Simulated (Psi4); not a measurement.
# U-wB97M-V/aug-cc-pVTZ run of NH (imidogen)

Aim: the vertical electron affinity of NH (imidogen) at U-wB97M-V/aug-cc-pVTZ, from 2 runs. 

The results are computed with Psi4 1.11.

2 further runs of the same task are left out: 2 set aside as unsound or not needed.

**Experimental background.**

Q: What is the bond length?
A: The isotope-independent Born–Oppenheimer equilibrium distance is 103.606721 ± 0.000013 pm, derived from a Dunham analysis of rotational and ro-vibrational data for NH, ¹⁵NH, ND and ¹⁵ND [1].

Q: What are the rotational constants of ¹⁵ND?
A: Millimetre and submillimetre-wave spectroscopy of a discharge in ¹⁵N₂, D₂ and argon, in a cell cooled by liquid nitrogen, gives B₀ = 261083.4809 ± 0.0096 MHz and B₁ = 253597.797 ± 0.024 MHz, with 1σ statistical errors [1]. Zero-point motion places B₀ about 1.4 % below the equilibrium constant, as half the step from B₀ to B₁ shows.

Q: How large is the spin-spin splitting?
A: For ¹⁵ND in v = 0, the same spectra give the electron spin-spin parameter λ₀ = 27544.852 ± 0.022 MHz [1]; the zero-field splitting D is 2λ.

Q: What are the hyperfine constants?
A: In v = 0 of ¹⁵ND, the Fermi contact constants b_F are −26.519 ± 0.020 MHz for ¹⁵N and −10.062 ± 0.021 MHz for D, and the dipolar constants c are 95.154 ± 0.056 MHz and 14.236 ± 0.078 MHz [1]. The deuterium quadrupole coupling eQq is 0.271 ± 0.093 MHz [1], so its 1σ error is about a third of the value.

Q: Where does NH emit?
A: A peak at 336.0 nm in the optical emission of an Ar/H₂/N₂ hollow cathode discharge is attributed, with reference to earlier work, to the A ³Π–X ³Σ⁻ band [2]. It is the position of an emission band, not a vertical excitation energy.

Sources

[1] "The rotational spectrum of $^{15}$ND. Isotopic-independent Dunham-type analysis of the imidogen radical" (2018, arXiv:1811.02370)
[2] "Generation of Ammonia in a Pulsed Hollow Cathode Discharge Operated in an Ar/H2/N2 Gas Mixture Detected by Fourier Transform Infrared" (2024, doi:10.1021/acssuschemeng.4c08054)

This is context; the session makes no direct comparison.

## (1) The molecule

NH: 2 atoms, total charge 0, spin state triplet. SMILES: `[NH]`. Geometry: the measured bond length.

Bond lengths: N1–H2 1.036 Å.

## (2) The energy at U-wB97M-V/aug-cc-pVTZ

Input file calc.dat:

```
memory 1600 mb

molecule {
  0 3
  N
  H 1 r2

  r2 = 1.03621
  units angstrom
  symmetry c1
  no_reorient
  no_com
}

set basis aug-cc-pVTZ
set reference uks
set puream true
set e_convergence 1e-09
set d_convergence 1e-08
set scf_type pk
set dft_radial_points 99
set dft_spherical_points 590
set maxiter 200

energy_value = energy('wb97m-v')
print_variables()
```

Command:

```bash
$ psi4 -n 1 calc.dat calc.out
```

calc.out, shortened:

```text
[...]
  Running in c1 symmetry.
[...]
  Nuclear repulsion =    3.574797072687968
[...]
  Multiplicity = 3
[...]
  Nalpha       = 5
  Nbeta        = 3
[...]
    Number of basis functions: 69
[...]
   @UKS iter   1:   -55.19869701458837   -6.76566e-01   3.10237e-03 DIIS/ADIIS
[...]
   @UKS iter  10:   -55.22129049934035   -1.09424e-12   2.42921e-09 DIIS
[...]
   @S^2 Observed:                2.006031990E+00
[...]
    Orbital Energies [Eh]
    ---------------------
    Alpha Occupied:
       1A    -14.584927     2A     -0.964520     3A     -0.518028
       4A     -0.441116     5A     -0.441116
    Alpha Virtual:
       6A      0.012857     7A      0.100549     8A      0.102667
       9A      0.102667    10A      0.136084    11A      0.202523
      12A      0.232502    13A      0.232502    14A      0.361593
      15A      0.414358    16A      0.414358    17A      0.456765
      18A      0.511257    19A      0.511257    20A      0.676436
      21A      0.676436    22A      0.680950    23A      0.713373
      24A      0.850687    25A      0.850689    26A      0.875096
[...]
  @UKS Final Energy:   -55.22129049934035
   => Energetics <=
    Nuclear Repulsion Energy =              3.5747970726879683
    One-Electron Energy =                 -81.6019788446978396
    Two-Electron Energy =                  27.8546821934684239
    DFT Exchange-Correlation Energy =      -5.0832512485815702
    Empirical Dispersion Energy =           0.0000000000000000
    VV10 Nonlocal Energy =                  0.0344603277826609
    Total Energy =                        -55.2212904993403555
[...]
 Multipole Moments:
 ------------------------------------------------------------------------------------
     Multipole            Electronic (a.u.)      Nuclear  (a.u.)        Total (a.u.)
 ------------------------------------------------------------------------------------
 L = 1.  Multiply by 2.5417464519 to convert [e a0] to [Debye]
 Dipole X            :          0.0000000            0.0000000            0.0000000
 Dipole Y            :         -0.0000000            0.0000000           -0.0000000
 Dipole Z            :         -0.3017645            0.9063969            0.6046325
 Magnitude           :                                                    0.6046325
[...]
```

Run time: 30 s. Hardware: 1 thread of AMD EPYC 7R43 (Zen 3), shared host; peak memory 0.84 GiB.

## (3) The doublet anion, same level

Input file job.dat:

```
memory 1600 MB

molecule {
  -1 2
  N      0.000000     0.000000     0.000000
  H      0.000000     0.000000     1.036210
  symmetry c1
}

set {
  basis aug-cc-pVTZ
  reference uks
  puream true
  e_convergence 1e-09
  d_convergence 1e-08
  scf_type pk
  dft_radial_points 99
  dft_spherical_points 590
  maxiter 200
}

e_tot = energy("wb97m-v")
```

Command:

```bash
$ psi4 -n 1 job.dat job.out
```

job.out, shortened:

```text
[...]
  Running in c1 symmetry.
[...]
  Nuclear repulsion =    3.574797072687969
[...]
  Multiplicity = 2
[...]
  Nalpha       = 5
  Nbeta        = 4
[...]
    Number of basis functions: 69
[...]
   @UKS iter   1:   -55.01003217980738   -4.87901e-01   9.28146e-03 DIIS/ADIIS
[...]
   @UKS iter  13:   -55.23286046552580   -4.38405e-12   2.93407e-09 DIIS
[...]
   @S^2 Observed:                7.584161650E-01
[...]
    Orbital Energies [Eh]
    ---------------------
    Alpha Occupied:
       1A    -14.212459     2A     -0.592495     3A     -0.172778
       4A     -0.084524     5A     -0.044220
    Alpha Virtual:
       6A      0.149274     7A      0.274288     8A      0.289277
       9A      0.298956    10A      0.327811    11A      0.414720
      12A      0.436547    13A      0.439474    14A      0.584041
      15A      0.659762    16A      0.661008    17A      0.688600
      18A      0.740708    19A      0.747867    20A      0.939759
      21A      0.943027    22A      0.959982    23A      0.970057
      24A      1.094898    25A      1.096365    26A      1.120593
[...]
  @UKS Final Energy:   -55.23286046552580
   => Energetics <=
    Nuclear Repulsion Energy =              3.5747970726879688
    One-Electron Energy =                 -84.4038143336056095
    Two-Electron Energy =                  30.7115165644962858
    DFT Exchange-Correlation Energy =      -5.1529301044186484
    Empirical Dispersion Energy =           0.0000000000000000
    VV10 Nonlocal Energy =                  0.0375703353142058
    Total Energy =                        -55.2328604655257962
[...]
 Multipole Moments:
 ------------------------------------------------------------------------------------
     Multipole            Electronic (a.u.)      Nuclear  (a.u.)        Total (a.u.)
 ------------------------------------------------------------------------------------
 L = 1.  Multiply by 2.5417464519 to convert [e a0] to [Debye]
 Dipole X            :          0.0000000            0.0000000            0.0000000
 Dipole Y            :          0.0000000            0.0000000            0.0000000
 Dipole Z            :         -0.4439998            0.9063969            0.4623972
 Magnitude           :                                                    0.4623972
[...]
```

Wall time 36 s (1 thread of AMD EPYC 7R43 (Zen 3), shared host); peak memory 0.86 GiB.

## (4) Results

Level: U-wB97M-V/aug-cc-pVTZ.

| quantity | value |
| --- | --- |
| triplet NH: total energy | -55.22129 Eh |
| triplet NH: dipole moment | 1.54 D |
| triplet NH: HOMO energy (highest over α and β) | -12.00 eV |
| triplet NH: LUMO energy (lowest over α and β) | -0.64 eV |
| triplet NH: ⟨S²⟩ | 2.006 |
| doublet anion: total energy | -55.23286 Eh |
| doublet anion: HOMO energy (highest over α and β) | -0.35 eV |
| doublet anion: LUMO energy (lowest over α and β) | 4.06 eV |
| doublet anion: ⟨S²⟩ | 0.758 |
| vertical electron affinity (to the doublet anion) | 0.315 eV |

**Reading.** At fixed nuclei the extra electron is bound by 0.31 eV (30.4 kJ/mol).
